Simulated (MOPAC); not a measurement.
MOPAC input (PM6):

```
PM6 FORCE THERMO(298,298) PRECISE LET GEO-OK AUX(PRECISION=9) THREADS=1
C4H6

C    -0.00684681 1    1.15042929 1    0.30119839 1
C     0.00629701 1   -1.14843063 1    0.30874374 1
C     0.75268610 1    0.00317505 1   -0.35221594 1
C    -0.75205080 1   -0.00548347 1   -0.35353539 1
H    -0.00847922 1    1.26785068 1    1.38274141 1
H    -0.01196942 1    2.11901570 1   -0.19445531 1
H     0.00599139 1   -1.25876033 1    1.39104893 1
H     0.01230647 1   -2.12025479 1   -0.18053955 1
H     1.57465217 1    0.00566270 1   -1.02121036 1
H    -1.57281708 1   -0.01236969 1   -1.02397457 1
```

Output:

```
 *******************************************************************************
 **                                                                           **
 **                              MOPAC v23.2.5                                **
 **                                                                           **
 *******************************************************************************
 ** MOPAC's Digital Object Identifier: https://doi.org/10.5281/zenodo.6511958 **
 **                                                                           **
 ** Please cite the open-source release paper for use of this MOPAC version:  **
 ** J. E. Moussa and J. J. P. Stewart (2026)                                  **
 ** MOPAC: An open-source semiempirical molecular orbital program             **
 ** J. Open Source Softw., 11(119), 8025, https://doi.org/10.21105/joss.08025 **
 *******************************************************************************

                              PM6 CALCULATION RESULTS

 *******************************************************************************
 *  PM6        - The PM6 Hamiltonian to be used
 *  GEO-OK     - OVERRIDE INTERATOMIC DISTANCE AND OTHER SAFETY CHECKS
 *  LET        - OVERRIDE SOME SAFETY CHECKS
 *  PRECISE    - TIGHTER CRITERIA TO BE USED
 *  FORCE      - FORCE CALCULATION SPECIFIED
 *  AUX        - OUTPUT AUXILIARY INFORMATION
 *  THERMO     - THERMODYNAMIC QUANTITIES TO BE CALCULATED
 *******************************************************************************
PM6 FORCE THERMO(298,298) PRECISE LET GEO-OK AUX(PRECISION=9) THREADS=1
 C4H6

   ATOM   CHEMICAL          X               Y               Z
  NUMBER   SYMBOL      (ANGSTROMS)     (ANGSTROMS)     (ANGSTROMS)

     1       C         -0.00684681  *   1.15042929  *   0.30119839  *
     2       C          0.00629701  *  -1.14843063  *   0.30874374  *
     3       C          0.75268610  *   0.00317505  *  -0.35221594  *
     4       C         -0.75205080  *  -0.00548347  *  -0.35353539  *
     5       H         -0.00847922  *   1.26785068  *   1.38274141  *
     6       H         -0.01196942  *   2.11901570  *  -0.19445531  *
     7       H          0.00599139  *  -1.25876033  *   1.39104893  *
     8       H          0.01230647  *  -2.12025479  *  -0.18053955  *
     9       H          1.57465217  *   0.00566270  *  -1.02121036  *
    10       H         -1.57281708  *  -0.01236969  *  -1.02397457  *

          CARTESIAN COORDINATES

    NO.       ATOM           X           Y           Z

     1         C         -0.0068      1.1504      0.3012
     2         C          0.0063     -1.1484      0.3087
     3         C          0.7527      0.0032     -0.3522
     4         C         -0.7521     -0.0055     -0.3535
     5         H         -0.0085      1.2679      1.3827
     6         H         -0.0120      2.1190     -0.1945
     7         H          0.0060     -1.2588      1.3910
     8         H          0.0123     -2.1203     -0.1805
     9         H          1.5747      0.0057     -1.0212
    10         H         -1.5728     -0.0124     -1.0240

 General Reference for PM6:
 "Optimization of Parameters for Semiempirical Methods V: Modification of NDDO Approximations
 and Application to 70 Elements", J. J. P. Stewart, J. Mol. Mod., 13, 1173-1213 (2007)
 URL: https://link.springer.com/article/10.1007/s00894-007-0233-4
[...]

 VIBRATION         20    7A1          ATOM PAIR      ENERGY CONTRIBUTION    RADIAL
 FREQUENCY          2718.42         C  2 -- H  7         +25.2% ( 52.2%)     98.5%
 TRANSITION DIPOLE   0.7386         C  1 -- H  5         +25.2% ( 52.2%)     98.5%
 TRAVEL (Ang.)       0.3149         C  2 -- H  8         +22.9% ( 49.7%)     98.3%
 REDUCED MASS        0.2501         C  1 -- H  6         +22.9% ( 49.7%)     98.3%
 EFFECTIVE MASS      1.4953
 FORCE CONSTANT      1.0891

 VIBRATION         21    6B2          ATOM PAIR      ENERGY CONTRIBUTION    RADIAL
 FREQUENCY          2778.74         C  1 -- H  6         +26.2% ( 50.8%)     96.3%
 TRANSITION DIPOLE   0.7858         C  2 -- H  8         +26.2% ( 50.8%)     96.3%
 TRAVEL (Ang.)       0.3164         C  1 -- H  5         +22.8% ( 47.4%)     95.5%
 REDUCED MASS        0.2425         C  2 -- H  7         +22.8% ( 47.4%)     95.5%
 EFFECTIVE MASS      1.2436
 FORCE CONSTANT      1.1031

 VIBRATION         22    8A1          ATOM PAIR      ENERGY CONTRIBUTION    RADIAL
 FREQUENCY          2782.36         C  2 -- H  8         +25.8% ( 50.5%)     96.2%
 TRANSITION DIPOLE   0.2991         C  1 -- H  6         +25.8% ( 50.5%)     96.2%
 TRAVEL (Ang.)       0.3167         C  2 -- H  7         +22.9% ( 47.5%)     95.1%
 REDUCED MASS        0.2417         C  1 -- H  5         +22.9% ( 47.5%)     95.1%
 EFFECTIVE MASS      1.2724
 FORCE CONSTANT      1.1023

 VIBRATION         23    5B1          ATOM PAIR      ENERGY CONTRIBUTION    RADIAL
 FREQUENCY          2802.22         C  3 -- H  9         +48.3% ( 70.8%)     99.9%
 TRANSITION DIPOLE   0.9980         C  4 -- H 10         +48.3% ( 70.8%)     99.9%
 TRAVEL (Ang.)       0.2274         C  3 -- C  4          +0.9% (  9.5%)      0.0%
 REDUCED MASS        0.4654         C  1 -- C  4          +0.6% (  8.2%)     43.0%
 EFFECTIVE MASS      1.3920
 FORCE CONSTANT      2.1533

 VIBRATION         24    9A1          ATOM PAIR      ENERGY CONTRIBUTION    RADIAL
 FREQUENCY          2812.60         C  4 -- H 10         +46.9% ( 70.2%)    100.0%
 TRANSITION DIPOLE   0.7745         C  3 -- H  9         +46.9% ( 70.2%)    100.0%
 TRAVEL (Ang.)       0.2294         C  3 -- C  4          +2.1% ( 14.7%)    100.0%
 REDUCED MASS        0.4554         C  1 -- C  3          +0.8% (  9.0%)     47.4%
 EFFECTIVE MASS      1.5435
 FORCE CONSTANT      2.1227

      SYMMETRY NUMBER FOR POINT-GROUP C2v =  2

          SYSTEM IS A GROUND STATE

 C4H6

          MOLECULE IS NOT LINEAR

          THERE ARE 24 GENUINE VIBRATIONS IN THIS SYSTEM
          THIS THERMODYNAMICS CALCULATION IS LIMITED TO
          MOLECULES WHICH HAVE NO INTERNAL ROTATIONS

                    CALCULATED THERMODYNAMIC PROPERTIES
                                          *
   TEMP. (K)   PARTITION FUNCTION   H.O.F.    ENTHALPY  HEAT CAPACITY ENTROPY
                                   KCAL/MOL   CAL/MOLE    CAL/K/MOL  CAL/K/MOL

 298.00  VIB.     0.1310D+01                   566.6005     7.5489     2.4386
         ROT.     0.1227D+05                   888.2803     2.9808    21.6901
         INT.     0.1608D+05                  1454.8808    10.5297    24.1288
         TRA.     0.3846D+27                  1480.4672     4.9680    37.8841
         TOT.                       59.510    2935.3480    15.4977    62.0128

   *: NOTE: HEATS OF FORMATION ARE RELATIVE TO THE
            ELEMENTS IN THEIR STANDARD STATE AT 298K
              (=  Standard Enthalpy of Formation).

            Hvib:  Zero-point energy is not included.
                   frequencies of less than zero cm-1 are not included.
            Hrot = (3/2)RT
            Htra = (3/2)RT + pV = (5/2)RT

            Heat capacity is Cp, not Cv

          For more information, see: HTTP://OpenMOPAC.net/Manual/thermochemistry.html

           FORCE CONSTANT IN CARTESIAN COORDINATES (Millidynes/A)

    ATOM   CHEMICAL       X               Y               Z
   NUMBER   SYMBOL  FORCE CONSTANT  FORCE CONSTANT  FORCE CONSTANT

      1       C        9.202324        4.973177        5.481068
      2       C        9.202318        4.973213        5.481038
      3       C        5.455174       11.078645        3.203951
      4       C        5.455174        3.836009       10.446587
      5       H        0.807394        2.076755        2.563319
      6       H        3.620616        0.855936        0.963799
      7       H        0.807392        2.076769        2.563307
      8       H        3.620621        0.855898        0.963831
      9       H        0.613196        4.370939        0.413902
     10       H        0.613196        0.540000        4.244840

 **********************
 *                    *
 * JOB ENDED NORMALLY *
 *                    *
 **********************

 == MOPAC DONE ==
```
